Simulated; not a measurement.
In DFT-PBE with PAW potentials, GeO2 in the rutile structure (P4_2/mnm) relaxes to a = 4.488 Å, c = 2.905 Å. Ge has 6 nearest neighbours from 1.90 Å (octahedral); O has 3 nearest neighbours from 1.90 Å (trigonal planar). Against the elements it lies at -151 kJ/mol-atom, with no fitted shifts.

It is gapped at this level: 1.22 eV (direct). The valence maximum lies at Γ and the conduction minimum at Γ. Gap from PBE with spin–orbit coupling: 1.22 eV. The electron mass is 0.19, 0.22, 0.22 mₑ (principal values). The hole mass is 1.2, 1.2, 1.9 mₑ (principal values).

An equation-of-state fit gives a bulk modulus of 188 GPa.

Measured, for comparison: gap (eV) 4.68 [direct (forbidden), UV absorption; temperature not stated; as given in Kelsey A. Mengle, Sieun Chae, Emmanouil Kioupakis, Journal of Applied Physics (2019), arXiv:1905.10301] against 1.22 (1.22 with spin–orbit coupling); a (Å) 4.397 [temperature not stated; as given in Shoichiro Saito, Tomoya Ono, Japanese Journal of Applied Physics (2011), arXiv:1008.4998] against 4.488; c (Å) 2.862 [room temperature; as given in Zenji Hiroi, Progress in Solid State Chemistry (2015), arXiv:1503.02262] against 2.905. The calculation is for a static lattice.

The PBE relaxation kept the symmetry of its start. The references are the lowest solids computed at this level, not always the standard phases (solids in place of the gases). Scalar-relativistic: spin–orbit coupling is off unless named, which matters more the heavier the elements.

Potentials: the earlier of the program's two PAW sets.
